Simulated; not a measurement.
System: rock-salt RbCl. Method: r²SCAN+rVV10 (plane waves, PAW).

Run with plane-wave cutoff 560 eV, 10×10×10 k mesh, Fermi–Dirac smearing 0.01 eV, scalar-relativistic PAW data made under PBE.

The direct gap at Γ against volume; x = 100 ln(V/35.081 Å³). One gap is withheld.

| V (Å³/atom) | x | gap (eV) |
|---|---|---|
| 32.976 | -6.19 | ? |
| 33.678 | -4.08 | 5.670 |
| 34.380 | -2.02 | 5.599 |
| 35.081 | 0.00 | 5.531 |
| 35.783 | 1.98 | 5.466 |
| 36.484 | 3.92 | 5.404 |
| 37.186 | 5.83 | 5.345 |

### Question
Fit a straight line to the rows shown, give the volume deformation potential and predict the withheld gap.

### Answer
Means of the 6 rows: x̄ = 0.938, ȳ = 5.5025 eV. Σ(x − x̄)(y − ȳ) = -2.2549 and Σ(x − x̄)² = 68.720, so the slope is -0.0328 eV per unit of x, and dE_g/d ln V = -3.3 eV. At x = -6.19: 5.5025 + (-0.0328) × (-6.19 − (0.938)) = 5.736 eV. The run gives 5.744 eV, 0.008 eV above the line, as the curve bends the same way over all rows.

Measured, for comparison: band gap 8.5 eV (temperature not stated, not corrected to a static lattice, our sources range from 8.29 to 8.50; as tabulated in Aguado et al. (1998), arXiv:cond-mat/9809176).

Spin–orbit coupling is not included.
